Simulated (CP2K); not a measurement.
# C3H6O (SMILES CC1CO1): GFN1-xTB

What is the energy change on altering one bond length of C3H6O at GFN1-xTB? 

The calculation is run with CP2K 2026.2.

**The experiment to reproduce.**

From NIST CCCBDB, for the gas: dipole moment 2.01 D.

The runs below try to reproduce these values; the comparison stands at the end.

**1. The system as given**

C3H6O: 10 atoms, total charge 0, spin state singlet. As SMILES, `CC1CO1`. Geometry: relaxed at PBE0-D4/def2-TZVP.

Bond lengths: C1–C2 1.495 Å, C2–C3 1.459 Å, C2–O4 1.420 Å, C3–O4 1.418 Å, C1–H5 1.091 Å, C1–H6 1.093 Å, C1–H7 1.093 Å, C2–H8 1.090 Å, C3–H9 1.088 Å, C3–H10 1.087 Å. Some angles: C1–C2–C3 122.2°, C1–C2–O4 116.7°, C3–C2–O4 59.0°, C2–C3–O4 59.1°, C2–O4–C3 61.9°, C1–C2–H8 115.7°, C3–C2–H8 117.1°, O4–C2–H8 113.3°, C2–C1–H5 110.5°, C2–C1–H6 110.6°.

**2. A single-point energy at GFN1-xTB**

molecule.xyz

```xyz
10

C      0.210800     0.403200    -1.162600
C      0.448800    -0.233800     0.169000
C     -0.546800    -0.202400     1.234900
O     -0.330600    -1.380700     0.475800
H     -0.858600     0.462700    -1.372600
H      0.629100     1.412900    -1.185300
H      0.685000    -0.176600    -1.958300
H      1.492600    -0.328400     0.468200
H     -1.496300     0.297800     1.056000
H     -0.234000    -0.254600     2.274900
```

gas.inp

```
&GLOBAL
    PROJECT gas
    RUN_TYPE ENERGY
    PRINT_LEVEL MEDIUM
&END GLOBAL
&FORCE_EVAL
    METHOD QS
    &DFT
        &QS
            METHOD XTB
            EPS_DEFAULT 1.0E-10
            &XTB
                GFN_TYPE TBLITE
                &TBLITE
                    METHOD GFN1
                &END TBLITE
                CHECK_ATOMIC_CHARGES F
            &END XTB
        &END QS
        &POISSON
            PERIODIC NONE
            POISSON_SOLVER ANALYTIC
        &END POISSON
        &SCF
            SCF_GUESS ATOMIC
            EPS_SCF 1.0E-06
            MAX_SCF 150
            ADDED_MOS 4
            &DIAGONALIZATION
                ALGORITHM STANDARD
            &END DIAGONALIZATION
            &MIXING
                METHOD DIRECT_P_MIXING
                ALPHA 0.4
            &END MIXING
            &SMEAR ON
                METHOD FERMI_DIRAC
                ELECTRONIC_TEMPERATURE [K] 300
            &END SMEAR
        &END SCF
        &PRINT
            &MOMENTS
                PERIODIC F
                REFERENCE COM
                MAX_MOMENT 1
            &END MOMENTS
            &MO ON
                ENERGIES T
                OCCUPATION_NUMBERS T
                NDIGITS 6
                &EACH
                    QS_SCF 0
                &END EACH
                ADD_LAST NUMERIC
            &END MO
            &HIRSHFELD OFF
            &END HIRSHFELD
        &END PRINT
    &END DFT
    &SUBSYS
        &CELL
            ABC 11 10.8 12.2
            PERIODIC NONE
        &END CELL
        &TOPOLOGY
            COORD_FILE_NAME molecule.xyz
            COORD_FILE_FORMAT XYZ
            &CENTER_COORDINATES
            &END CENTER_COORDINATES
        &END TOPOLOGY
    &END SUBSYS
&END FORCE_EVAL
```

The run is started by

```console
$ OMP_NUM_THREADS=1 cp2k.psmp gas.inp > gas.out
```

The program printed:

```text
CP2K| version string:                                       CP2K version 2026.2
 CP2K| Input file name                                                   gas.inp

[... 61 lines left out ...]
 xTB| tblite SCC mixer min weight:                                     1.000E+00
[... 121 lines left out ...]
  Step     Update method      Time    Convergence         Total energy    Change
[... 15 lines left out ...]
  Repulsive potential energy:                                   0.14995388767024
[... 2 lines left out ...]
  Non-self consistent dispersion energy:                       -0.00233121931191
[... 4 lines left out ...]
  Total energy:                                               -14.24983433401684
[... 13 lines left out ...]
 TB_DIPOLE| Ref. Point [Bohr]      10.27611231       9.48881015      11.54665562
[... 2 lines left out ...]
 TB_DIPOLE| Derivative [a.u.]       0.00000000       0.00000000       0.00000000
[... 46 lines left out ...]
 -------------------------------------------------------------------------------
```

It took 0.22 s on 1 thread of Arm Neoverse V2, shared host.

**3. The distorted shape**

molecule.xyz

```xyz
10

C     -0.624233     0.478879    -1.401958
C     -0.386233    -0.158121    -0.070358
C     -1.381833    -0.126721     0.995542
O     -1.165633    -1.305021     0.236442
H     -1.693633     0.538379    -1.611958
H     -0.205933     1.488579    -1.424658
H     -0.150033    -0.100921    -2.197658
H      1.492600    -0.328400     0.468200
H     -2.331333     0.373479     0.816642
H     -1.069033    -0.178921     2.035542
```

molecule.inp

```
&GLOBAL
   PROJECT molecule
   RUN_TYPE ENERGY
   PRINT_LEVEL MEDIUM
&END GLOBAL

&FORCE_EVAL
   METHOD Quickstep
   &DFT
      &QS
         METHOD XTB
         EPS_DEFAULT 1.0E-10
         &XTB
            GFN_TYPE TBLITE
            &TBLITE
               METHOD GFN1
            &END TBLITE
            CHECK_ATOMIC_CHARGES F
         &END XTB
      &END QS
      &POISSON
         PERIODIC NONE
         POISSON_SOLVER ANALYTIC
      &END POISSON
      &SCF
         SCF_GUESS ATOMIC
         EPS_SCF 1.0E-06
         MAX_SCF 150
         ADDED_MOS 4
         &DIAGONALIZATION
            ALGORITHM STANDARD
         &END DIAGONALIZATION
         &MIXING
            METHOD DIRECT_P_MIXING
            ALPHA 0.4
         &END MIXING
         &SMEAR ON
            METHOD FERMI_DIRAC
            ELECTRONIC_TEMPERATURE [K] 300
         &END SMEAR
      &END SCF
      &PRINT
         &MOMENTS
            PERIODIC F
            REFERENCE COM
            MAX_MOMENT 1
         &END MOMENTS
         &MO ON
            ENERGIES T
            OCCUPATION_NUMBERS T
            NDIGITS 6
            &EACH
               QS_SCF 0
            &END EACH
            ADD_LAST NUMERIC
         &END MO
         &HIRSHFELD OFF
         &END HIRSHFELD
      &END PRINT
   &END DFT
   &SUBSYS
      &CELL
         ABC 11.8 10.8 12.2
         PERIODIC NONE
      &END CELL
      &TOPOLOGY
         COORD_FILE_NAME molecule.xyz
         COORD_FILE_FORMAT XYZ
         &CENTER_COORDINATES
         &END CENTER_COORDINATES
      &END TOPOLOGY
   &END SUBSYS
&END FORCE_EVAL
```

The run is started by

```console
$ OMP_NUM_THREADS=1 cp2k.psmp -i molecule.inp -o molecule.out
```

The program printed:

```text
CP2K| version string:                                       CP2K version 2026.2
 CP2K| Input file name                                              molecule.inp

[... 61 lines left out ...]
 xTB| tblite SCC mixer min weight:                                     1.000E+00
[... 121 lines left out ...]
  Step     Update method      Time    Convergence         Total energy    Change
[... 19 lines left out ...]
  Repulsive potential energy:                                   0.13338206531652
[... 2 lines left out ...]
  Non-self consistent dispersion energy:                       -0.00257697051193
[... 4 lines left out ...]
  Total energy:                                               -14.12702616497667
[... 13 lines left out ...]
 TB_DIPOLE| Ref. Point [Bohr]      10.27039619       9.48632823      11.55450547
[... 2 lines left out ...]
 TB_DIPOLE| Derivative [a.u.]       0.00000000       0.00000000       0.00000000
[... 46 lines left out ...]
 -------------------------------------------------------------------------------
```

It took 0.22 s on 1 thread of Arm Neoverse V2, shared host.

**4. Outcome**

At GFN1-xTB:

| quantity | value |
| --- | --- |
| first shape: total energy | -14.24983 Eh |
| first shape: dipole moment (from atomic charges alone) | 2.82 D |
| first shape: HOMO energy | -12.42 eV |
| first shape: LUMO energy | -3.77 eV |
| first shape: HOMO–LUMO gap | 8.65 eV |
| distorted shape: total energy | -14.12703 Eh |
| distorted shape: dipole moment (from atomic charges alone) | 2.73 D |
| distorted shape: HOMO energy | -11.85 eV |
| distorted shape: LUMO energy | -8.46 eV |
| distorted shape: HOMO–LUMO gap | 3.39 eV |
| energy change with the C2–H8 bond stretched from 1.090 to 1.962 Å | 3.342 eV |

**Reading.** One bond (distorted shape) is far stretched, which a spin-restricted single reference describes badly. With the C2–H8 bond stretched from 1.090 to 1.962 Å the energy rises by 3.34 eV (322 kJ/mol). The first shape isn't relaxed at this level, so the change isn't measured from a minimum. A restricted reference can't describe the breaking bond well at this length. The measured dipole moment is 2.01 D (NIST CCCBDB); the computed value is 0.81 D (40 %) too high.
